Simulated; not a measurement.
# The cluster HfSe2− (doublet): single points with varied inputs

Aim: run the cluster HfSe2− (doublet) under a spread of inputs, and see what each costs and gives.

Computed with an electronic-structure code, Gaussian basis. Level: the settings change from run to run.

1 further run of the same task is left out (set aside as unsound or not needed). Runs told in other sessions of the task aren't counted.

## 1. The molecule

The structure was relaxed beforehand with PBE0-D4 in a triple-zeta def2 set. Hf takes a core potential in def2 sets; no spin-orbit term is included.

3 atoms, charge -1, spin multiplicity 2.

Atoms are counted from 1 here; the program's logs count them from 0.

Bond lengths: Hf1–Se2 2.401 Å, Hf1–Se3 2.401 Å. Angles: Se2–Hf1–Se3 122.1°.

## 2. B97/def2-mTZVPP

This run has restricted open-shell orbitals, atoms shaken by 0.03 Å, the search for lower states set to light.

Input file in.yaml:

```yaml
crystal:
  periodic: [false, false, false]
  atoms:
    - {symbol: Hf, position_ang: [-0.126266, 0.468091, -0.571017]}
    - {symbol: Se, position_ang: [-1.792440, 0.311719, 1.043373]}
    - {symbol: Se, position_ang: [1.853018, -0.789434, -0.587263]}
basis:
  gaussian: {orbitals: def2-mTZVPP}
total_charge: -1
magnetization: {spin_polarized: false, initial_magnetization: 1}
hamiltonian: {xc: {name: B97}}
scf: {lower_state_search: light}
output: {forces: true}
```

The run is started by

```sh
$ dft run in.yaml --threads 4 --pin off --events-out ev --progress --plain --max-ram 3916MiB
```

Output:

```text
Functional definition: B97
  name "B97"
  cite "Becke, J. Chem. Phys. 107, 8554 (1997) doi:10.1063/1.475007"
  parameter cx = 0.1943
  parameter cx0 = 0.8094
  parameter cx1 = 0.5073
  parameter cx2 = 0.7481
  parameter css0 = 0.1737
  parameter css1 = 2.3487
  parameter css2 = -2.4868
  parameter cos0 = 0.9454
  parameter cos1 = 0.7471
  parameter cos2 = -4.5961
  exchange = spin_sum(e_x_unif_s*poly(b97_u_x, cx0, cx1, cx2)) + cx*exact_x
  correlation = spin_sum(e_c_pw_same_spin*poly(b97_u_same, css0, css1, css2))
      + integral(e_c_pw_opposite_spin*poly(b97_u_opposite, cos0, cos1, cos2))
1055 factors; integrals over basis functions are off by at most 2.3e-4 eV
mean field evaluation 1: about -132001.4326 eV, gradient 2.0e1 eV
mean field evaluation 2: about -132001.4466 eV, gradient 2.0e1 eV
mean field evaluation 4: about -132002.7042 eV, gradient 6.7e0 eV
mean field evaluation 8: about -132002.7901 eV, gradient 6.2e-1 eV
mean field evaluation 16: about -132002.7912 eV, gradient 7.8e-4 eV
mean field evaluation 32: about -132000.4400 eV, gradient 1.4e1 eV
mean field evaluation 64: about -132002.7022 eV, gradient 4.1e0 eV
mean field -132002.79118496 eV, -4851.0131013419 hartree, gradient 5.9e-5 eV, S^2 0.750000; 3 other end points of the search recorded, 0 dependent functions left out
the calculation of the forces begins
reference -132002.79121920 eV, -4851.0131026002 hartree; 41, 40 occupied and 67, 68 virtual orbitals, 1055 factors
Total energy: -132002.79121920 eV, -4851.0131026002 hartree
Atom 0 at    -0.126266     0.468091    -0.571017 Å, force     0.068242     1.175498    -1.606400 eV/Å
Atom 1 at    -1.792440     0.311719     1.043373 Å, force    -1.467190    -0.218590     1.528166 eV/Å
Atom 2 at     1.853018    -0.789434    -0.587263 Å, force     1.398948    -0.956908     0.078234 eV/Å
Dipole moment:    -0.126871     0.505730    -0.559058 e Å
```

Wall time 16 s (4 threads of Arm Neoverse V1, shared host); peak memory 0.59 GiB.

Largest force 2.130 eV/Å.

## 3. r2SCANh/def2-mTZVPP

Set apart from the defaults: charge 0, multiplicity 1.

Input file in.yaml:

```yaml
crystal:
  periodic: [false, false, false]
  atoms:
    - {symbol: Hf, position_ang: [-0.132305, 0.475539, -0.598135]}
    - {symbol: Se, position_ang: [-1.773871, 0.317174, 1.147276]}
    - {symbol: Se, position_ang: [1.906175, -0.792712, -0.549142]}
basis:
  gaussian: {orbitals: def2-mTZVPP}
hamiltonian: {xc: {name: r2SCANh}}
output: {forces: true}
```

The command is unchanged.

Output:

```text
Functional definition: r2SCANh
  name "r2SCANh"
  cite "Bursch, Neugebauer, Ehlert & Grimme, J. Chem. Phys. 156, 134105 (2022) doi:10.1063/5.0086040"
  cite "Furness, Kaplan, Ning, Perdew & Sun, J. Phys. Chem. Lett. 11, 8208 (2020) doi:10.1021/acs.jpclett.0c02405"
  cite "Furness, Kaplan, Ning, Perdew & Sun, J. Phys. Chem. Lett. 11, 9248 (2020) doi:10.1021/acs.jpclett.0c03077"
  parent r2scan
  parameter a = 0.1
  parameter k0 = 0.174
  parameter k1 = 0.065
  parameter a1 = 4.9479
  exchange = (1 - a)*r2scan_x(k0 = k0, k1 = k1, a1 = a1) + a*exact_x
  correlation = r2scan_c
1055 factors; integrals over basis functions are off by at most 2.2e-4 eV
mean field evaluation 1: about -132000.8896 eV, gradient 3.6e1 eV
mean field evaluation 2: about -131802.9977 eV, gradient 2.5e2 eV
mean field evaluation 4: about -132005.5989 eV, gradient 1.0e1 eV
mean field evaluation 8: about -132005.9386 eV, gradient 1.3e-1 eV
mean field evaluation 16: about -132005.9387 eV, gradient 1.5e-4 eV
mean field -132005.93867505 eV, -4851.1287694691 hartree, gradient 1.6e-5 eV, S^2 0.000000; 0 other end points of the search recorded, 0 dependent functions left out
the calculation of the forces begins
reference -132005.93868285 eV, -4851.1287697557 hartree; 40, 40 occupied and 68, 68 virtual orbitals, 1055 factors
Total energy: -132005.93868285 eV, -4851.1287697557 hartree
Atom 0 at    -0.132305     0.475539    -0.598135 Å, force     0.056528    -0.203176     0.255555 eV/Å
Atom 1 at    -1.773871     0.317174     1.147276 Å, force     0.710829    -0.121319    -0.468483 eV/Å
Atom 2 at     1.906175    -0.792712    -0.549142 Å, force    -0.767358     0.324496     0.212928 eV/Å
Dipole moment:    -0.231194     0.830967    -1.045193 e Å
```

Run time: 4.1 s. Hardware: 4 threads of Arm Neoverse V1, shared host.

Largest force 0.860 eV/Å, dipole 6.51 D.

## 4. r2SCANh/def2-mTZVP

Set apart from the defaults: atoms shaken by 0.08 Å, D3(BJ) dispersion, high accuracy.

Input file in.yaml:

```yaml
crystal:
  periodic: [false, false, false]
  atoms:
    - {symbol: Hf, position_ang: [-0.123209, 0.371406, -0.691046]}
    - {symbol: Se, position_ang: [-1.771360, 0.292027, 1.013905]}
    - {symbol: Se, position_ang: [1.873852, -0.809806, -0.627611]}
basis:
  gaussian: {orbitals: def2-mTZVP}
total_charge: -1
magnetization: {spin_polarized: true, initial_magnetization: 1}
hamiltonian: {xc: {name: r2SCANh}, dispersion: d3bj}
accuracy: high
output: {forces: true}
```

The command is unchanged.

Output:

```text
Warning: the engine holds no damping parameters fitted to this dispersion correction and functional, so the run takes those fitted to r2scanh beside the three-body term, which d3bj leaves out (hamiltonian.dispersion, under Limitations)
Functional definition: r2SCANh
  name "r2SCANh"
  cite "Bursch, Neugebauer, Ehlert & Grimme, J. Chem. Phys. 156, 134105 (2022) doi:10.1063/5.0086040"
  cite "Furness, Kaplan, Ning, Perdew & Sun, J. Phys. Chem. Lett. 11, 8208 (2020) doi:10.1021/acs.jpclett.0c02405"
  cite "Furness, Kaplan, Ning, Perdew & Sun, J. Phys. Chem. Lett. 11, 9248 (2020) doi:10.1021/acs.jpclett.0c03077"
  parent r2scan
  parameter a = 0.1
  parameter k0 = 0.174
  parameter k1 = 0.065
  parameter a1 = 4.9479
  exchange = (1 - a)*r2scan_x(k0 = k0, k1 = k1, a1 = a1) + a*exact_x
  correlation = r2scan_c
1888 factors; integrals over basis functions are off by at most 7.5e-8 eV
mean field evaluation 1: about -132007.2485 eV, gradient 1.4e1 eV
mean field evaluation 2: about -131991.5480 eV, gradient 5.5e1 eV
mean field evaluation 4: about -132008.4632 eV, gradient 1.7e0 eV
mean field evaluation 8: about -132008.5169 eV, gradient 2.4e-1 eV
mean field evaluation 16: about -132008.5175 eV, gradient 2.0e-3 eV
mean field evaluation 32: about -132008.5175 eV, gradient 2.3e-7 eV
mean field -132008.51745145 eV, -4851.2235377538 hartree, gradient 8.4e-8 eV, S^2 0.754618; 4 other end points of the search recorded, 0 dependent functions left out
the calculation of the forces begins
reference -132008.51745642 eV, -4851.2235379366 hartree; 41, 40 occupied and 67, 68 virtual orbitals, 1888 factors
Total energy: -132008.55111986 eV, -4851.2247750453 hartree
Atom 0 at    -0.123209     0.371406    -0.691046 Å, force    -1.111892     1.132741    -0.827247 eV/Å
Atom 1 at    -1.771360     0.292027     1.013905 Å, force    -0.566628    -0.089005     0.689030 eV/Å
Atom 2 at     1.873852    -0.809806    -0.627611 Å, force     1.678520    -1.043735     0.138218 eV/Å
Dipole moment:    -0.091264     0.473301    -0.701874 e Å
```

Wall time 31 s (4 threads of Arm Neoverse V1, shared host); peak memory 0.99 GiB.

Largest force 1.981 eV/Å, ⟨S²⟩ 0.755.

## 5. MP2/def2-SVP

Set apart from the defaults: a grid of angular degree 11, a point charge of 0.50 e beside it, correlated electrons set to all.

Input file in.yaml:

```yaml
crystal:
  periodic: [false, false, false]
  atoms:
    - {symbol: Hf, position_ang: [-0.132305, 0.475539, -0.598135]}
    - {symbol: Se, position_ang: [-1.773871, 0.317174, 1.147276]}
    - {symbol: Se, position_ang: [1.906175, -0.792712, -0.549142]}
basis:
  gaussian: {orbitals: def2-SVP, final_grid: {core_spheres: 5, valence_spheres: 4, degree: 11}, point_charges: [{charge: 0.50, position_ang: [5.507, 0.267, 0.140]}]}
total_charge: -1
magnetization: {spin_polarized: true, initial_magnetization: 1}
hamiltonian: {xc: {name: HF}}
correlation: {method: mp2, electrons: all}
output: {forces: true}
```

Launched as before.

Output:

```text
Functional definition: HF
  name "HF"
  cite "Fock, Z. Phys. 61, 126 (1930) doi:10.1007/BF01340294"
  parent pbe
  exchange = exact_x
  correlation = 0
938 factors; integrals over basis functions are off by at most 8.2e-4 eV
mean field evaluation 1: about -131882.4250 eV, gradient 2.1e1 eV
mean field evaluation 2: about -131882.4745 eV, gradient 2.1e1 eV
mean field evaluation 4: about -131886.5872 eV, gradient 2.2e0 eV
mean field evaluation 8: about -131886.7329 eV, gradient 3.0e-1 eV
mean field evaluation 16: about -131886.7408 eV, gradient 3.7e-5 eV
mean field evaluation 32: about -131882.1520 eV, gradient 1.7e1 eV
mean field -131886.74082620 eV, -4846.7483293190 hartree, gradient 3.2e-6 eV, S^2 0.766675; 6 other end points of the search recorded, 0 dependent functions left out
reference -131886.74082620 eV, -4846.7483293190 hartree; 41, 40 occupied and 55, 56 virtual orbitals, 938 factors
second order -20.30254747 eV of doubles, -0.00000000 eV of singles
the calculation of the forces begins
Total energy: -131907.04337366 eV, -4847.4944341768 hartree
Atom 0 at    -0.132305     0.475539    -0.598135 Å, force    -0.271517     0.096258     0.125536 eV/Å
Atom 1 at    -1.773871     0.317174     1.147276 Å, force     0.264134    -0.015465    -0.175289 eV/Å
Atom 2 at     1.906175    -0.792712    -0.549142 Å, force     0.362298    -0.000814     0.097622 eV/Å
Dipole moment:    -0.496290     0.442812    -0.541796 e Å
```

Run time: 8 s. Hardware: 4 threads of Arm Neoverse V1, shared host.

Largest force 0.375 eV/Å, ⟨S²⟩ 0.767.

## 6. All runs side by side

```tsv
level	charge	multiplicity	geometry	functions	energy (eV)	time
B97/def2-mTZVPP	-1	2	shaken	108	-132002.791	16 s
r2SCANh/def2-mTZVPP	0	1	relaxed	108	-132005.939	4.1 s
r2SCANh/def2-mTZVP	-1	2	shaken	108	-132008.551	31 s
MP2/def2-SVP	-1	2	relaxed, point charge	96	-131907.043	8 s
```

## 7. Outcome

| quantity | value |
| --- | --- |
| runs | 4 |
| quickest | r2SCANh/def2-mTZVPP, 4.1 s |
| slowest | r2SCANh/def2-mTZVP, 31 s |

The runs differ in state or geometry as well as level, so their energies can't be set against each other. r2SCANh/def2-mTZVP took 7 times as long as r2SCANh/def2-mTZVPP. The jobs differ in tasks and options as well as level.
